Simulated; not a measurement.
A calculation on antiferromagnetic bcc Cr returned lattice constant a 3.056 Å, bulk modulus 89.2 GPa, magnetic moment 3.22 μB.

For reference: lattice constant a 2.877 Å (measured, corrected for temperature and zero-point phonon effects; as tabulated in Levämäki et al. (2014), arXiv:1402.3671); bulk modulus 194 GPa (measured, corrected for temperature and zero-point phonon effects, our sources range from 174 to 205; as tabulated in Levämäki et al. (2014), arXiv:1402.3671).

**Question.** Which level of theory produced these numbers?
A. HSE06
B. PBE-D3(BJ)
C. HSE06-D3(BJ)

**Answer.** A, HSE06

The others give: PBE-D3(BJ) 2.832 Å, 210 GPa, 0.77 μB; HSE06-D3(BJ) 2.993 Å, 113 GPa, 3.06 μB. B3LYP (VWN-RPA form), not among the choices, comes out almost the same as HSE06: 3.057 Å, 91.4 GPa, 3.09 μB.

Unless a cell is named, each level is at its own relaxed cell (B3LYP (VWN-RPA form) 14.28, HSE06 14.27, HSE06-D3(BJ) 13.41, PBE-D3(BJ) 11.35 Å³/atom).

Spin-polarised runs: B3LYP (VWN-RPA form) (opposed moments), PBE-D3(BJ) (opposed moments), HSE06-D3(BJ) (opposed moments), HSE06 (opposed moments).

Caveats: the cell is over a tenth larger than the published one: the level's own overestimate first of all, though another magnetic state is possible (B3LYP (VWN-RPA form), HSE06-D3(BJ), HSE06); the commensurate order stands in for chromium's spin-density wave, and the size of the moments varies much between levels (B3LYP (VWN-RPA form), PBE-D3(BJ), HSE06-D3(BJ), HSE06). The program's density-functional and Hartree–Fock values are scalar-relativistic unless marked +SOC, with PAW data made under PBE.
